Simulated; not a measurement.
**SiH3+ (singlet): B3LYP, CAM-B3LYP over a scan of the distance Si1–H3, aug-cc-pVDZ**

Aim: run SiH3+ (singlet) with these functionals over a scan of the distance Si1–H3, and hold them against the top wave-function level at the same points.

Program: an electronic-structure code, Gaussian basis. Level of theory: aug-cc-pVDZ, all electrons in the functionals. These are calculated values, not measurements.

Plan: B3LYP, CAM-B3LYP, at 1.161 Å; 1.321 Å; 1.472 Å; 1.631 Å; 1.839 Å; 2.050 Å; 2.395 Å; 2.754 Å; 3.185 Å; 4.012 Å; 4.924 Å.

6 further runs of the same task are left out: 6 for a known fault of the program.

## 1. The system

The geometry derives from a PBE0/def2-TZVP stationary point (not a proven minimum). One bond is set to the value named and the two fragments are kept rigid.

4 atoms, charge 1, spin multiplicity 1.

Atoms are counted from 1 here; the program's logs count them from 0.

Bond lengths: Si1–H2 1.472 Å, Si1–H3 1.472 Å, Si1–H4 1.472 Å. Angles: H2–Si1–H3 120.0°, H2–Si1–H4 120.0°, H3–Si1–H4 120.0°.

No dispersion term is added. B3LYP takes the VWN-RPA correlation.

The geometry shown and the zero of energy belong to the point 1.472 Å. The yardstick, FCI, and other wave-function levels (R restricted, U unrestricted, valence and pair active spaces) come from earlier runs.

## 2. B3LYP, 1.161 Å

The input, in.yaml:

```yaml
crystal:
  periodic: [false, false, false]
  atoms:
    - {symbol: Si, position_ang: [-0.005122, 0.008678, -0.000020]}
    - {symbol: H, position_ang: [1.466820, 0.022904, -0.000116]}
    - {symbol: H, position_ang: [-0.595313, 1.008473, -0.002311]}
    - {symbol: H, position_ang: [-0.728774, -1.273172, 0.002981]}
basis:
  gaussian: {orbitals: aug-cc-pVDZ}
total_charge: 1
hamiltonian: {xc: {name: B3LYP}}
```

Started as:

```
dft run in.yaml --threads 1 --pin off --events-out ev --progress --plain --max-ram 4096MiB --backend cpu
```

Standard output:

```text
Functional definition: B3LYP
  name "B3LYP"
  cite "Stephens, Devlin, Chabalowski & Frisch, J. Phys. Chem. 98, 11623 (1994) doi:10.1021/j100096a001"
  cite "Becke, Phys. Rev. A 38, 3098 (1988) doi:10.1103/PhysRevA.38.3098"
  cite "Lee, Yang & Parr, Phys. Rev. B 37, 785 (1988) doi:10.1103/PhysRevB.37.785"
  cite "Vosko, Wilk & Nusair, Can. J. Phys. 58, 1200 (1980) doi:10.1139/p80-159"
  parameter a0 = 0.2
  parameter ax = 0.72
  parameter ac = 0.81
  exchange = (1 - a0 - ax)*slater_x + ax*b88_x + a0*exact_x
  correlation = (1 - ac)*vwn_rpa_c + ac*lyp_c
537 factors; their error is unknown
mean field evaluation 1: about -7914.8704 eV, gradient 1.4e1 eV
mean field evaluation 2: about -7915.4866 eV, gradient 3.6e0 eV
mean field evaluation 4: about -7915.5329 eV, gradient 2.8e-2 eV
mean field evaluation 8: about -7915.5650 eV, gradient 3.8e-5 eV
mean field -7915.56503121 eV, -290.8916495343 hartree, gradient 2.4e-5 eV, S^2 0.000000; 0 other end points of the search recorded, 0 dependent functions left out
reference -7915.56523924 eV, -290.8916571793 hartree; 8, 8 occupied and 46, 46 virtual orbitals, 537 factors
Total energy: -7915.56523924 eV, -290.8916571793 hartree
```

It took 0.55 s on 1 thread of AMD EPYC 7R13, shared host.

## 3. B3LYP, 1.321 Å

The input, in.yaml:

```yaml
crystal:
  periodic: [false, false, false]
  atoms:
    - {symbol: Si, position_ang: [-0.002487, 0.004213, -0.000010]}
    - {symbol: H, position_ang: [1.469456, 0.018438, -0.000106]}
    - {symbol: H, position_ang: [-0.674012, 1.141794, -0.002617]}
    - {symbol: H, position_ang: [-0.726139, -1.277636, 0.002991]}
basis:
  gaussian: {orbitals: aug-cc-pVDZ}
total_charge: 1
hamiltonian: {xc: {name: B3LYP}}
```

Same command.

Standard output:

```text
Functional definition: B3LYP
  name "B3LYP"
  cite "Stephens, Devlin, Chabalowski & Frisch, J. Phys. Chem. 98, 11623 (1994) doi:10.1021/j100096a001"
  cite "Becke, Phys. Rev. A 38, 3098 (1988) doi:10.1103/PhysRevA.38.3098"
  cite "Lee, Yang & Parr, Phys. Rev. B 37, 785 (1988) doi:10.1103/PhysRevB.37.785"
  cite "Vosko, Wilk & Nusair, Can. J. Phys. 58, 1200 (1980) doi:10.1139/p80-159"
  parameter a0 = 0.2
  parameter ax = 0.72
  parameter ac = 0.81
  exchange = (1 - a0 - ax)*slater_x + ax*b88_x + a0*exact_x
  correlation = (1 - ac)*vwn_rpa_c + ac*lyp_c
537 factors; their error is unknown
mean field evaluation 1: about -7916.2674 eV, gradient 1.2e1 eV
mean field evaluation 2: about -7916.7753 eV, gradient 2.6e0 eV
mean field evaluation 4: about -7916.7997 eV, gradient 2.6e-2 eV
mean field evaluation 8: about -7916.8306 eV, gradient 7.0e-5 eV
mean field -7916.83064050 eV, -290.9381598176 hartree, gradient 1.6e-5 eV, S^2 0.000000; 0 other end points of the search recorded, 0 dependent functions left out
reference -7916.83084278 eV, -290.9381672515 hartree; 8, 8 occupied and 46, 46 virtual orbitals, 537 factors
Total energy: -7916.83084278 eV, -290.9381672515 hartree
```

Wall time 0.55 s (1 thread of AMD EPYC 7R13, shared host).

## 4. B3LYP, 1.472 Å

The input, in.yaml:

```yaml
crystal:
  periodic: [false, false, false]
  atoms:
    - {symbol: Si, position_ang: [0.000000, 0.000000, 0.000000]}
    - {symbol: H, position_ang: [1.471943, 0.014227, -0.000096]}
    - {symbol: H, position_ang: [-0.748293, 1.267623, -0.002905]}
    - {symbol: H, position_ang: [-0.723650, -1.281850, 0.003001]}
basis:
  gaussian: {orbitals: aug-cc-pVDZ}
total_charge: 1
hamiltonian: {xc: {name: B3LYP}}
```

The command is unchanged.

Standard output:

```text
Functional definition: B3LYP
  name "B3LYP"
  cite "Stephens, Devlin, Chabalowski & Frisch, J. Phys. Chem. 98, 11623 (1994) doi:10.1021/j100096a001"
  cite "Becke, Phys. Rev. A 38, 3098 (1988) doi:10.1103/PhysRevA.38.3098"
  cite "Lee, Yang & Parr, Phys. Rev. B 37, 785 (1988) doi:10.1103/PhysRevB.37.785"
  cite "Vosko, Wilk & Nusair, Can. J. Phys. 58, 1200 (1980) doi:10.1139/p80-159"
  parameter a0 = 0.2
  parameter ax = 0.72
  parameter ac = 0.81
  exchange = (1 - a0 - ax)*slater_x + ax*b88_x + a0*exact_x
  correlation = (1 - ac)*vwn_rpa_c + ac*lyp_c
537 factors; their error is unknown
mean field evaluation 1: about -7916.6478 eV, gradient 1.1e1 eV
mean field evaluation 2: about -7917.0886 eV, gradient 2.1e0 eV
mean field evaluation 4: about -7917.1047 eV, gradient 2.6e-2 eV
mean field evaluation 8: about -7917.1352 eV, gradient 8.0e-5 eV
mean field -7917.13516541 eV, -290.9493509017 hartree, gradient 2.7e-5 eV, S^2 0.000000; 0 other end points of the search recorded, 0 dependent functions left out
reference -7917.13535613 eV, -290.9493579106 hartree; 8, 8 occupied and 46, 46 virtual orbitals, 537 factors
Total energy: -7917.13535613 eV, -290.9493579106 hartree
```

Run time: 0.58 s. Hardware: 1 thread of AMD EPYC 7R13, shared host.

## 5. B3LYP, 1.631 Å

The input, in.yaml:

```yaml
crystal:
  periodic: [false, false, false]
  atoms:
    - {symbol: Si, position_ang: [0.002619, -0.004436, 0.000010]}
    - {symbol: H, position_ang: [1.474561, 0.009794, -0.000086]}
    - {symbol: H, position_ang: [-0.826498, 1.400098, -0.003209]}
    - {symbol: H, position_ang: [-0.721029, -1.286287, 0.003011]}
basis:
  gaussian: {orbitals: aug-cc-pVDZ}
total_charge: 1
hamiltonian: {xc: {name: B3LYP}}
```

Same command.

Standard output:

```text
Functional definition: B3LYP
  name "B3LYP"
  cite "Stephens, Devlin, Chabalowski & Frisch, J. Phys. Chem. 98, 11623 (1994) doi:10.1021/j100096a001"
  cite "Becke, Phys. Rev. A 38, 3098 (1988) doi:10.1103/PhysRevA.38.3098"
  cite "Lee, Yang & Parr, Phys. Rev. B 37, 785 (1988) doi:10.1103/PhysRevB.37.785"
  cite "Vosko, Wilk & Nusair, Can. J. Phys. 58, 1200 (1980) doi:10.1139/p80-159"
  parameter a0 = 0.2
  parameter ax = 0.72
  parameter ac = 0.81
  exchange = (1 - a0 - ax)*slater_x + ax*b88_x + a0*exact_x
  correlation = (1 - ac)*vwn_rpa_c + ac*lyp_c
537 factors; their error is unknown
mean field evaluation 1: about -7916.5159 eV, gradient 1.0e1 eV
mean field evaluation 2: about -7916.9123 eV, gradient 2.3e0 eV
mean field evaluation 4: about -7916.9333 eV, gradient 3.1e-2 eV
mean field evaluation 8: about -7916.9637 eV, gradient 9.0e-5 eV
mean field -7916.96368006 eV, -290.9430489314 hartree, gradient 1.9e-5 eV, S^2 0.000000; 0 other end points of the search recorded, 0 dependent functions left out
reference -7916.96386865 eV, -290.9430558619 hartree; 8, 8 occupied and 46, 46 virtual orbitals, 537 factors
Total energy: -7916.96386865 eV, -290.9430558619 hartree
```

Run time: 0.54 s. Hardware: 1 thread of AMD EPYC 7R13, shared host.

From 1.472 Å: +4.0 kcal/mol.

## 6. B3LYP, 1.839 Å

The input, in.yaml:

```yaml
crystal:
  periodic: [false, false, false]
  atoms:
    - {symbol: Si, position_ang: [0.006044, -0.010239, 0.000023]}
    - {symbol: H, position_ang: [1.477987, 0.003989, -0.000073]}
    - {symbol: H, position_ang: [-0.928807, 1.573415, -0.003606]}
    - {symbol: H, position_ang: [-0.717605, -1.292090, 0.003024]}
basis:
  gaussian: {orbitals: aug-cc-pVDZ}
total_charge: 1
hamiltonian: {xc: {name: B3LYP}}
```

The command is unchanged.

Standard output:

```text
Functional definition: B3LYP
  name "B3LYP"
  cite "Stephens, Devlin, Chabalowski & Frisch, J. Phys. Chem. 98, 11623 (1994) doi:10.1021/j100096a001"
  cite "Becke, Phys. Rev. A 38, 3098 (1988) doi:10.1103/PhysRevA.38.3098"
  cite "Lee, Yang & Parr, Phys. Rev. B 37, 785 (1988) doi:10.1103/PhysRevB.37.785"
  cite "Vosko, Wilk & Nusair, Can. J. Phys. 58, 1200 (1980) doi:10.1139/p80-159"
  parameter a0 = 0.2
  parameter ax = 0.72
  parameter ac = 0.81
  exchange = (1 - a0 - ax)*slater_x + ax*b88_x + a0*exact_x
  correlation = (1 - ac)*vwn_rpa_c + ac*lyp_c
537 factors; their error is unknown
mean field evaluation 1: about -7915.9214 eV, gradient 1.0e1 eV
mean field evaluation 2: about -7916.2836 eV, gradient 3.8e0 eV
mean field evaluation 4: about -7916.3564 eV, gradient 5.4e-2 eV
mean field evaluation 8: about -7916.3853 eV, gradient 9.9e-5 eV
mean field -7916.38530516 eV, -290.9217940460 hartree, gradient 1.6e-5 eV, S^2 0.000000; 0 other end points of the search recorded, 0 dependent functions left out
reference -7916.38549991 eV, -290.9218012030 hartree; 8, 8 occupied and 46, 46 virtual orbitals, 537 factors
Total energy: -7916.38549991 eV, -290.9218012030 hartree
```

Run time: 0.51 s. Hardware: 1 thread of AMD EPYC 7R13, shared host.

From 1.472 Å: +17.3 kcal/mol.

## 7. B3LYP, 2.050 Å

The input, in.yaml:

```yaml
crystal:
  periodic: [false, false, false]
  atoms:
    - {symbol: Si, position_ang: [0.009520, -0.016127, 0.000037]}
    - {symbol: H, position_ang: [1.481463, -0.001899, -0.000059]}
    - {symbol: H, position_ang: [-1.032593, 1.749231, -0.004009]}
    - {symbol: H, position_ang: [-0.714130, -1.297977, 0.003038]}
basis:
  gaussian: {orbitals: aug-cc-pVDZ}
total_charge: 1
hamiltonian: {xc: {name: B3LYP}}
```

The command is unchanged.

Standard output:

```text
Functional definition: B3LYP
  name "B3LYP"
  cite "Stephens, Devlin, Chabalowski & Frisch, J. Phys. Chem. 98, 11623 (1994) doi:10.1021/j100096a001"
  cite "Becke, Phys. Rev. A 38, 3098 (1988) doi:10.1103/PhysRevA.38.3098"
  cite "Lee, Yang & Parr, Phys. Rev. B 37, 785 (1988) doi:10.1103/PhysRevB.37.785"
  cite "Vosko, Wilk & Nusair, Can. J. Phys. 58, 1200 (1980) doi:10.1139/p80-159"
  parameter a0 = 0.2
  parameter ax = 0.72
  parameter ac = 0.81
  exchange = (1 - a0 - ax)*slater_x + ax*b88_x + a0*exact_x
  correlation = (1 - ac)*vwn_rpa_c + ac*lyp_c
537 factors; their error is unknown
mean field evaluation 1: about -7915.0581 eV, gradient 1.1e1 eV
mean field evaluation 2: about -7915.3210 eV, gradient 7.3e0 eV
mean field evaluation 4: about -7915.6340 eV, gradient 1.6e-1 eV
mean field evaluation 8: about -7915.6615 eV, gradient 7.3e-2 eV
mean field -7915.66149202 eV, -290.8951944037 hartree, gradient 1.0e-5 eV, S^2 0.000000; 0 other end points of the search recorded, 0 dependent functions left out
reference -7915.66169624 eV, -290.8952019087 hartree; 8, 8 occupied and 46, 46 virtual orbitals, 537 factors
Total energy: -7915.66169624 eV, -290.8952019087 hartree
```

Wall time 0.61 s (1 thread of AMD EPYC 7R13, shared host).

From 1.472 Å: +34.0 kcal/mol.

## 8. B3LYP, 2.395 Å

The input, in.yaml:

```yaml
crystal:
  periodic: [false, false, false]
  atoms:
    - {symbol: Si, position_ang: [0.015202, -0.025752, 0.000059]}
    - {symbol: H, position_ang: [1.487145, -0.011525, -0.000037]}
    - {symbol: H, position_ang: [-1.202290, 2.036701, -0.004667]}
    - {symbol: H, position_ang: [-0.708448, -1.307603, 0.003060]}
basis:
  gaussian: {orbitals: aug-cc-pVDZ}
total_charge: 1
magnetization: {spin_polarized: true, initial_magnetization: 0}
hamiltonian: {xc: {name: B3LYP}}
```

Launched as before.

Standard output (excerpt; [...] marks lines left out):

```text
Functional definition: B3LYP
  name "B3LYP"
  cite "Stephens, Devlin, Chabalowski & Frisch, J. Phys. Chem. 98, 11623 (1994) doi:10.1021/j100096a001"
  cite "Becke, Phys. Rev. A 38, 3098 (1988) doi:10.1103/PhysRevA.38.3098"
  cite "Lee, Yang & Parr, Phys. Rev. B 37, 785 (1988) doi:10.1103/PhysRevB.37.785"
  cite "Vosko, Wilk & Nusair, Can. J. Phys. 58, 1200 (1980) doi:10.1139/p80-159"
[...]
537 factors; their error is unknown
[...]
mean field -7914.51716295 eV, -290.8531410860 hartree, gradient 9.5e-6 eV, S^2 0.025411; 3 other end points of the search recorded, 0 dependent functions left out
reference -7914.51738112 eV, -290.8531491037 hartree; 8, 8 occupied and 46, 46 virtual orbitals, 537 factors
Total energy: -7914.51738112 eV, -290.8531491037 hartree
```

Run time: 3.1 s. Hardware: 1 thread of AMD EPYC 7R13, shared host.

From the report: ⟨S²⟩ of the determinant 0.025 (pure singlet: 0.00).

From 1.472 Å: +60.4 kcal/mol.

## 9. B3LYP, 2.754 Å

The input, in.yaml:

```yaml
crystal:
  periodic: [false, false, false]
  atoms:
    - {symbol: Si, position_ang: [0.021115, -0.035769, 0.000082]}
    - {symbol: H, position_ang: [1.493058, -0.021542, -0.000014]}
    - {symbol: H, position_ang: [-1.378873, 2.335838, -0.005353]}
    - {symbol: H, position_ang: [-0.702535, -1.317619, 0.003083]}
basis:
  gaussian: {orbitals: aug-cc-pVDZ}
total_charge: 1
magnetization: {spin_polarized: true, initial_magnetization: 0}
hamiltonian: {xc: {name: B3LYP}}
```

The command is unchanged.

Standard output (excerpt; [...] marks lines left out):

```text
Functional definition: B3LYP
  name "B3LYP"
  cite "Stephens, Devlin, Chabalowski & Frisch, J. Phys. Chem. 98, 11623 (1994) doi:10.1021/j100096a001"
  cite "Becke, Phys. Rev. A 38, 3098 (1988) doi:10.1103/PhysRevA.38.3098"
  cite "Lee, Yang & Parr, Phys. Rev. B 37, 785 (1988) doi:10.1103/PhysRevB.37.785"
  cite "Vosko, Wilk & Nusair, Can. J. Phys. 58, 1200 (1980) doi:10.1139/p80-159"
[...]
537 factors; their error is unknown
[...]
mean field -7913.77017753 eV, -290.8256898781 hartree, gradient 8.6e-6 eV, S^2 0.510681; 3 other end points of the search recorded, 0 dependent functions left out
reference -7913.77040327 eV, -290.8256981739 hartree; 8, 8 occupied and 46, 46 virtual orbitals, 537 factors
Total energy: -7913.77040327 eV, -290.8256981739 hartree
```

Run time: 2.7 s. Hardware: 1 thread of AMD EPYC 7R13, shared host.

From the report: ⟨S²⟩ of the determinant 0.511 (pure singlet: 0.00). The determinant is far from a pure spin state, so its energy mixes those of several spin states (harmless only where they are near-degenerate, as at dissociation).

From 1.472 Å: +77.6 kcal/mol.

## 10. B3LYP, 3.185 Å

The input, in.yaml:

```yaml
crystal:
  periodic: [false, false, false]
  atoms:
    - {symbol: Si, position_ang: [0.028214, -0.047794, 0.000110]}
    - {symbol: H, position_ang: [1.500156, -0.033567, 0.000014]}
    - {symbol: H, position_ang: [-1.590872, 2.694968, -0.006176]}
    - {symbol: H, position_ang: [-0.695436, -1.329645, 0.003111]}
basis:
  gaussian: {orbitals: aug-cc-pVDZ}
total_charge: 1
magnetization: {spin_polarized: true, initial_magnetization: 0}
hamiltonian: {xc: {name: B3LYP}}
```

Launched as before.

Standard output (excerpt; [...] marks lines left out):

```text
Functional definition: B3LYP
  name "B3LYP"
  cite "Stephens, Devlin, Chabalowski & Frisch, J. Phys. Chem. 98, 11623 (1994) doi:10.1021/j100096a001"
  cite "Becke, Phys. Rev. A 38, 3098 (1988) doi:10.1103/PhysRevA.38.3098"
  cite "Lee, Yang & Parr, Phys. Rev. B 37, 785 (1988) doi:10.1103/PhysRevB.37.785"
  cite "Vosko, Wilk & Nusair, Can. J. Phys. 58, 1200 (1980) doi:10.1139/p80-159"
[...]
537 factors; their error is unknown
[...]
mean field -7913.40220647 eV, -290.8121671909 hartree, gradient 2.1e-5 eV, S^2 0.786196; 3 other end points of the search recorded, 0 dependent functions left out
reference -7913.40244320 eV, -290.8121758906 hartree; 8, 8 occupied and 46, 46 virtual orbitals, 537 factors
Total energy: -7913.40244320 eV, -290.8121758906 hartree
```

Wall time 2.4 s (1 thread of AMD EPYC 7R13, shared host).

From the report: ⟨S²⟩ of the determinant 0.786 (pure singlet: 0.00). The determinant is far from a pure spin state, so its energy mixes those of several spin states (harmless only where they are near-degenerate, as at dissociation).

From 1.472 Å: +86.1 kcal/mol.

## 11. B3LYP, 4.012 Å

The input, in.yaml:

```yaml
crystal:
  periodic: [false, false, false]
  atoms:
    - {symbol: Si, position_ang: [0.041835, -0.070869, 0.000162]}
    - {symbol: H, position_ang: [1.513778, -0.056641, 0.000066]}
    - {symbol: H, position_ang: [-1.997654, 3.384065, -0.007755]}
    - {symbol: H, position_ang: [-0.681815, -1.352719, 0.003163]}
basis:
  gaussian: {orbitals: aug-cc-pVDZ}
total_charge: 1
magnetization: {spin_polarized: true, initial_magnetization: 0}
hamiltonian: {xc: {name: B3LYP}}
```

The command is unchanged.

Standard output (excerpt; [...] marks lines left out):

```text
Functional definition: B3LYP
  name "B3LYP"
  cite "Stephens, Devlin, Chabalowski & Frisch, J. Phys. Chem. 98, 11623 (1994) doi:10.1021/j100096a001"
  cite "Becke, Phys. Rev. A 38, 3098 (1988) doi:10.1103/PhysRevA.38.3098"
  cite "Lee, Yang & Parr, Phys. Rev. B 37, 785 (1988) doi:10.1103/PhysRevB.37.785"
  cite "Vosko, Wilk & Nusair, Can. J. Phys. 58, 1200 (1980) doi:10.1139/p80-159"
[...]
537 factors; their error is unknown
[...]
mean field -7913.17736739 eV, -290.8039045072 hartree, gradient 8.0e-5 eV, S^2 0.925828; 3 other end points of the search recorded, 0 dependent functions left out
reference -7913.17763913 eV, -290.8039144935 hartree; 8, 8 occupied and 46, 46 virtual orbitals, 537 factors
Total energy: -7913.17763913 eV, -290.8039144935 hartree
```

Wall time 2.6 s (1 thread of AMD EPYC 7R13, shared host).

From the report: ⟨S²⟩ of the determinant 0.926 (pure singlet: 0.00). The determinant is far from a pure spin state, so its energy mixes those of several spin states (harmless only where they are near-degenerate, as at dissociation).

From 1.472 Å: +91.3 kcal/mol.

## 12. B3LYP, 4.924 Å

The input, in.yaml:

```yaml
crystal:
  periodic: [false, false, false]
  atoms:
    - {symbol: Si, position_ang: [0.056856, -0.096315, 0.000221]}
    - {symbol: H, position_ang: [1.528799, -0.082087, 0.000125]}
    - {symbol: H, position_ang: [-2.446246, 4.143988, -0.009497]}
    - {symbol: H, position_ang: [-0.666794, -1.378165, 0.003222]}
basis:
  gaussian: {orbitals: aug-cc-pVDZ}
total_charge: 1
magnetization: {spin_polarized: true, initial_magnetization: 0}
hamiltonian: {xc: {name: B3LYP}}
```

Launched as before.

Standard output (excerpt; [...] marks lines left out):

```text
Functional definition: B3LYP
  name "B3LYP"
  cite "Stephens, Devlin, Chabalowski & Frisch, J. Phys. Chem. 98, 11623 (1994) doi:10.1021/j100096a001"
  cite "Becke, Phys. Rev. A 38, 3098 (1988) doi:10.1103/PhysRevA.38.3098"
  cite "Lee, Yang & Parr, Phys. Rev. B 37, 785 (1988) doi:10.1103/PhysRevB.37.785"
  cite "Vosko, Wilk & Nusair, Can. J. Phys. 58, 1200 (1980) doi:10.1139/p80-159"
[...]
537 factors; their error is unknown
[...]
mean field -7913.11901812 eV, -290.8017602111 hartree, gradient 2.8e-5 eV, S^2 0.953103; 4 other end points of the search recorded, 0 dependent functions left out
reference -7913.11933080 eV, -290.8017717020 hartree; 8, 8 occupied and 46, 46 virtual orbitals, 537 factors
Total energy: -7913.11933080 eV, -290.8017717020 hartree
```

Run time: 2.7 s. Hardware: 1 thread of AMD EPYC 7R13, shared host.

From the report: ⟨S²⟩ of the determinant 0.953 (pure singlet: 0.00). The determinant is far from a pure spin state, so its energy mixes those of several spin states (harmless only where they are near-degenerate, as at dissociation).

From 1.472 Å: +92.6 kcal/mol.

## 13. CAM-B3LYP, 1.161 Å

The input, in.yaml:

```yaml
crystal:
  periodic: [false, false, false]
  atoms:
    - {symbol: Si, position_ang: [-0.005122, 0.008678, -0.000020]}
    - {symbol: H, position_ang: [1.466820, 0.022904, -0.000116]}
    - {symbol: H, position_ang: [-0.595313, 1.008473, -0.002311]}
    - {symbol: H, position_ang: [-0.728774, -1.273172, 0.002981]}
basis:
  gaussian: {orbitals: aug-cc-pVDZ}
total_charge: 1
hamiltonian: {xc: {name: CAM-B3LYP}}
```

Same command.

Standard output (excerpt; [...] marks lines left out):

```text
Functional definition: CAM-B3LYP
  name "CAM-B3LYP"
  cite "Yanai, Tew & Handy, Chem. Phys. Lett. 393, 51 (2004) doi:10.1016/j.cplett.2004.06.011"
  cite "Iikura, Tsuneda, Yanai & Hirao, J. Chem. Phys. 115, 3540 (2001) doi:10.1063/1.1383587"
  cite "Becke, Phys. Rev. A 38, 3098 (1988) doi:10.1103/PhysRevA.38.3098"
  cite "Lee, Yang & Parr, Phys. Rev. B 37, 785 (1988) doi:10.1103/PhysRevB.37.785"
  cite "Vosko, Wilk & Nusair, Can. J. Phys. 58, 1200 (1980) doi:10.1139/p80-159"
[...]
  # Exact exchange under (alpha + beta erf(omega r))/r, Becke's under what is left of 1/r.
[...]
537 factors; their error is unknown
262 factors; integrals over basis functions are off by at most 4.1e-6 eV
[...]
mean field -7914.92498829 eV, -290.8681283907 hartree, gradient 1.5e-5 eV, S^2 0.000000; 0 other end points of the search recorded, 0 dependent functions left out
reference -7914.92509023 eV, -290.8681321369 hartree; 8, 8 occupied and 46, 46 virtual orbitals, 537 factors
Total energy: -7914.92509023 eV, -290.8681321369 hartree
```

Wall time 0.61 s (1 thread of AMD EPYC 7R13, shared host).

(Part 1 of 2 ends here.)
